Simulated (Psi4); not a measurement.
# CH (SMILES [CH]) at UB3LYP/cc-pVDZ (sweep point 5)

What is the vertical ionisation energy of CH at UB3LYP/cc-pVDZ (sweep point 5)? 

The calculation is run with Psi4 1.11.

**What is known from experiment.**

**Q: What was measured, and how?**

A: Both sources treat gas-phase CH. One fits rovibronic lines from laboratory and stellar spectra together [1]. The other records the C²Σ⁺–X²Π bands by pulsed cavity ring-down spectroscopy in a supersonic acetylene/argon slit-jet plasma, and fits them jointly with earlier lines [2]. Uncertainties on the fitted constants are one standard deviation. Values are for ¹²CH unless ¹³CH is named.

**Q: How long is the bond?**

A: In the X²Π ground state the equilibrium length is 1.1198 Å [1]. It is 1.1037 Å in A²Δ and 1.1637 Å in B²Σ⁻ [1]; the last appears to rest on two fitted levels, v = 0 and 1.

For C²Σ⁺ the sources disagree: 1.12777 Å [1] against 1.115798 ± 0.000017 Å [2]. The second is consistent with the equilibrium rotational constant of 14.5634 ± 0.0004 cm⁻¹ [2]. The first is the length that follows from the v = 0 constant, so it appears to be an r₀ value listed as r_e, and the shorter length is the one to compare with a computed minimum.

**Q: What are the rotational constants of the individual levels?**

A: For v = 0 they are 14.19225 ± 0.00006 cm⁻¹ in X²Π, 14.57906 ± 0.00006 cm⁻¹ in A²Δ and 12.6403 ± 0.0002 cm⁻¹ in B²Σ⁻ [1]. Ground-state ¹³CH has 14.1084 ± 0.0001 cm⁻¹ [1].

For C²Σ⁺, v = 0, the two fits give 14.25572 ± 0.00009 cm⁻¹ [1] and 14.25556 ± 0.00004 cm⁻¹ [2], the latter from a larger set of lines. The constant falls to 13.5144 ± 0.0003 cm⁻¹ in v = 1 and 12.6058 ± 0.0004 cm⁻¹ in v = 2 [2].

**Q: What are the vibrational frequencies?**

A: The ground-state fundamental lies at 2732.979 ± 0.001 cm⁻¹, and at 2725.167 ± 0.002 cm⁻¹ in ¹³CH [1]. The harmonic frequency of the ground state is 2860.92 cm⁻¹ [1]. Anharmonicity thus lowers the fundamental by 128 cm⁻¹, and a harmonic calculation is to be set against the higher figure.

The harmonic frequency is 2923.38 cm⁻¹ in A²Δ [1]. In C²Σ⁺ it is 2853.17 cm⁻¹ [1] or 2853.42 ± 0.03 cm⁻¹ [2].

**Q: What are the electronic and dissociation energies?**

A: Measured between potential minima, A²Δ lies 23148.74 cm⁻¹ above the ground state [1]. C²Σ⁺ lies 31809.64 cm⁻¹ [1] or 31809.54 ± 0.01 cm⁻¹ [2] above it. The C–X origin between the v = 0 levels is at 31791.6484 ± 0.0006 cm⁻¹ [2].

The spin-orbit constant for v = 0 is 28.143 ± 0.008 cm⁻¹ in ground-state ¹³CH and −1.102 ± 0.001 cm⁻¹ in A²Δ of ¹²CH [1].

The ground-state well depth D_e is 29374 ± 10 cm⁻¹, quoted from earlier work [1]. The dissociation energy from the lowest level, D₀, is given as 27960 ± 10 cm⁻¹ [1]. The two differ by the zero-point energy and do not appear to be independent determinations.

Sources

[1] "CH in stellar atmospheres: an extensive linelist" (2014, arXiv:1410.4005)
[2] "Cavity Ring-down UV spectroscopy of the C$^2\Sigma^+$-X$^2\Pi$ electronic transition of CH" (2019, arXiv:1905.00251)

The runs below aren't set against these values.

## 1. The system as given

CH: 2 atoms, total charge 0, spin state doublet. As SMILES, `[CH]`. Geometry: relaxed at PBE0-D4/def2-TZVP.

Bond lengths: C1–H2 1.122 Å.

## 2. The energy at UB3LYP/cc-pVDZ (sweep point 5)

Contents of ch.in:

```
memory 1600 MB

molecule {
  0 2
  C      0.000000     0.000000    -0.004060
  H      0.000000     0.000000     1.118400
  units angstrom
  symmetry c1
}

set globals {
  reference uks
  puream true
  scf_type pk
  dft_radial_points 99
  dft_spherical_points 590
  maxiter 100
}

energy('b3lyp/cc-pVDZ')
```

On the command line:

```bash
$ psi4 -i ch.in -o ch.out -n 1
```

ch.out:

```text
[...]
  Running in c1 symmetry.
[...]
  Nuclear repulsion =    2.828664953780090
[...]
  Multiplicity = 2
[...]
  Nalpha       = 4
  Nbeta        = 3
[...]
    Number of basis functions: 19
[...]
   @UKS iter   1:   -38.46749962585219   -4.41458e-01   8.01120e-03 DIIS/ADIIS
[...]
   @UKS iter   7:   -38.48448586420437   -9.87271e-09   7.25400e-07 DIIS
[...]
   @S^2 Observed:                7.524736896E-01
[...]
    Orbital Energies [Eh]
    ---------------------
    Alpha Occupied:
       1A    -10.284413     2A     -0.646313     3A     -0.316406
       4A     -0.252033
    Alpha Virtual:
       5A     -0.139642     6A      0.083805     7A      0.455198
       8A      0.459879     9A      0.482131    10A      0.521975
      11A      0.728924    12A      0.987133    13A      0.993503
      14A      1.127610    15A      1.136629    16A      1.557854
      17A      1.729017    18A      1.730506    19A      2.324125
    Beta Occupied:
[...]
  @UKS Final Energy:   -38.48448586420437
   => Energetics <=
    Nuclear Repulsion Energy =              2.8286649537800899
    One-Electron Energy =                 -56.6709206069971572
    Two-Electron Energy =                  19.9117616806780120
    DFT Exchange-Correlation Energy =      -4.5539918916653122
    Empirical Dispersion Energy =           0.0000000000000000
    VV10 Nonlocal Energy =                  0.0000000000000000
    Total Energy =                        -38.4844858642043661
[...]
 Multipole Moments:
 ------------------------------------------------------------------------------------
     Multipole            Electronic (a.u.)      Nuclear  (a.u.)        Total (a.u.)
 ------------------------------------------------------------------------------------
 L = 1.  Multiply by 2.5417464519 to convert [e a0] to [Debye]
 Dipole X            :          0.0000000            0.0000000            0.0000000
 Dipole Y            :          0.0000000            0.0000000            0.0000000
 Dipole Z            :         -0.4015281            0.9707437            0.5692156
 Magnitude           :                                                    0.5692156
[...]
```

Wall time 4.8 s (1 thread of Intel Xeon at 2.70GHz, shared host); peak memory 0.28 GiB.

## 3. The singlet cation

Contents of ch.dat:

```
memory 1.6 GB

molecule molecule1 {
  1 1
  C      0.000000     0.000000    -0.004060
  H      0.000000     0.000000     1.118400
  symmetry c1
}

set basis cc-pVDZ
set puream true
set scf_type pk
set dft_radial_points 99
set dft_spherical_points 590

e, wfn = energy('b3lyp', return_wfn=True)
```

On the command line:

```bash
$ psi4 -n 1 ch.dat ch.out
```

ch.out:

```text
[...]
  Running in c1 symmetry.
[...]
  Nuclear repulsion =    2.828664953780090
[...]
  Multiplicity = 1
[...]
  Nalpha       = 3
  Nbeta        = 3
[...]
    Number of basis functions: 19
[...]
   @RKS iter   1:   -38.07234063200951   -4.62986e-02   6.43329e-03 DIIS/ADIIS
[...]
   @RKS iter   5:   -38.08314348365737   -9.53533e-08   4.03405e-07 DIIS
[...]
    Orbital Energies [Eh]
    ---------------------
    Doubly Occupied:
       1A    -10.818118     2A     -1.057987     3A     -0.723642
    Virtual:
       4A     -0.547165     5A     -0.547165     6A     -0.216168
       7A      0.127641     8A      0.127641     9A      0.130563
      10A      0.164690    11A      0.392791    12A      0.597523
      13A      0.597523    14A      0.742078    15A      0.742078
      16A      1.172555    17A      1.357277    18A      1.357277
      19A      1.937614
    Final Occupation by Irrep:
[...]
  @RKS Final Energy:   -38.08314348365737
   => Energetics <=
    Nuclear Repulsion Energy =              2.8286649537800899
    One-Electron Energy =                 -53.5420175101595817
    Two-Electron Energy =                  16.8944207608710819
    DFT Exchange-Correlation Energy =      -4.2642116881489622
    Empirical Dispersion Energy =           0.0000000000000000
    VV10 Nonlocal Energy =                  0.0000000000000000
    Total Energy =                        -38.0831434836573663
[...]
 Multipole Moments:
 ------------------------------------------------------------------------------------
     Multipole            Electronic (a.u.)      Nuclear  (a.u.)        Total (a.u.)
 ------------------------------------------------------------------------------------
 L = 1.  Multiply by 2.5417464519 to convert [e a0] to [Debye]
 Dipole X            :         -0.0000000            0.0000000           -0.0000000
 Dipole Y            :         -0.0000000            0.0000000           -0.0000000
 Dipole Z            :         -0.2545670            0.9707437            0.7161767
 Magnitude           :                                                    0.7161767
[...]
```

It took 3.3 s on 1 thread of Intel Xeon at 2.70GHz, shared host; peak memory 0.28 GiB.

## 4. What came out

Level: UB3LYP/cc-pVDZ (sweep point 5).

| quantity | value |
| --- | --- |
| doublet CH: total energy | -38.48449 Eh |
| doublet CH: dipole moment | 1.45 D |
| doublet CH: HOMO energy (highest over α and β) | -6.86 eV |
| doublet CH: LUMO energy (lowest over α and β) | -3.80 eV |
| doublet CH: ⟨S²⟩ | 0.752 |
| singlet cation: total energy | -38.08314 Eh |
| singlet cation: HOMO energy | -19.69 eV |
| singlet cation: LUMO energy | -14.89 eV |
| singlet cation: HOMO–LUMO gap | 4.80 eV |
| vertical ionisation energy (to the singlet cation) | 10.921 eV |

What this shows: Removing an electron at fixed nuclei costs 10.92 eV (1054 kJ/mol). 
